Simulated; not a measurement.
Zinc-blende CuBr, relaxed (plane waves) with several semilocal functionals. Each gives its own volume and its own bulk modulus:

```tsv
level	V0 (Å³/atom)	bulk modulus B0 (GPa)	ln V0	ln B0
LDA	20.831	64.18	3.0364	4.1617
PBEsol	21.774	54.85	3.0807	4.0046
PBE	23.427	42.96	3.1539	3.7603
```

Q: Fit a straight line to ln B0 against ln V0. What does it predict for r²SCAN, whose volume is 22.613 Å³/atom?

A: With x = ln V0 and y = ln B0: means 3.09033 and 3.97553; Σ(Δx Δy) = -0.02400, Σ(Δx²) = 0.007042, so the slope is -3.41. At x = 3.1185 the line gives y = 3.97553 + (-3.41) × (3.1185 − 3.09033) = 3.8795, or 48.40 GPa. The run with r²SCAN gives 49.53 GPa, +2.3 % from the line. The rows used scatter about it by up to 0.4 %, while the largest value lies 49 % above the smallest. For comparison, PBE's own equation of state has B′ = 5.2, the slope −d ln B/d ln V at a fixed functional; the two needn't agree, since functionals also differ at one volume.

Measured: 36.6 GPa (measured, temperature not stated, no zero-point or thermal correction; as tabulated in Gopakumar et al. (2017), arXiv:1612.07068).

The program's density-functional and Hartree–Fock values are scalar-relativistic unless marked +SOC, with PAW data made under PBE.

The program is a code for electronic structure.
